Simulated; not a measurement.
System: chalcopyrite ZnSiP2. Method: PBE (plane waves, PAW).

Run with plane-wave cutoff 520 eV, 10×10×10 k mesh, Fermi–Dirac smearing 0.01 eV, scalar-relativistic PAW data made under PBE.

Computed at the level's own relaxed cell.

Problem. Give the computed equilibrium volume per atom, pressure derivative B′ of the bulk modulus and equilibrium lattice constant a.

Solution. 
- equilibrium volume per atom: 19.34 Å³/atom
- pressure derivative B′ of the bulk modulus: 4.5
- equilibrium lattice constant a: 5.418 Å

Measured, for comparison: lattice constant a 5.399 Å (293 K, not corrected to a static lattice; as tabulated in Martinez et al. (2015), arXiv:1506.05371). Computed (rounded) less measured: lattice constant a +0.4 %.

Note: the bulk modulus comes from volumes at which shape and atoms were relaxed.

Computing time: very roughly 15 core-minutes.

The program is a first-principles code.
